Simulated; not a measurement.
According to plane-wave PAW PBE+D3(BJ), Sr in the fcc (Cu type) structure (Fm-3m) relaxes to a = 5.929 Å. Sr has 12 nearest neighbours from 4.19 Å (cuboctahedral).

Electronic character: metallic (no gap).

An equation-of-state fit gives a bulk modulus of 12.5 GPa. The relaxed-ion elastic constants in GPa are C11 = 15.7, C12 = 11.1, C44 = 12.5. The elastic constants imply a Debye temperature near 135 K.

Measured, for comparison: a (Å) 6.045 [static lattice; 0 K; as given in Gábor I. Csonka, John P. Perdew, Adrienn Ruzsinszky et al., Physical Review B (2009), arXiv:0903.4037] against 5.929; B₀ (GPa) 12.5 [static lattice; 0 K; as given in H. Levämäki, M. P. J. Punkkinen, K. Kokko et al., Physical Review B (2014), arXiv:1402.3671] against 12.5; C11 (GPa) 15.0 [temperature not stated; as given in Michael J. Mehl, Dimitrios A. Papaconstantopoulos, Physical review. B, Condensed matter (1996), arXiv:mtrl-th/9602003] against 15.7. The calculation is for a static lattice.

Symmetry was held in the PBE+D3(BJ) relaxation. The pairwise dispersion correction was not fitted to metals. As this level gives no gap, shear constants depend on the k-mesh and smearing (Fermi–Dirac, 0.1 eV here). Spin–orbit coupling is left out wherever it is not named.

Potentials: the later of the program's two PAW sets.
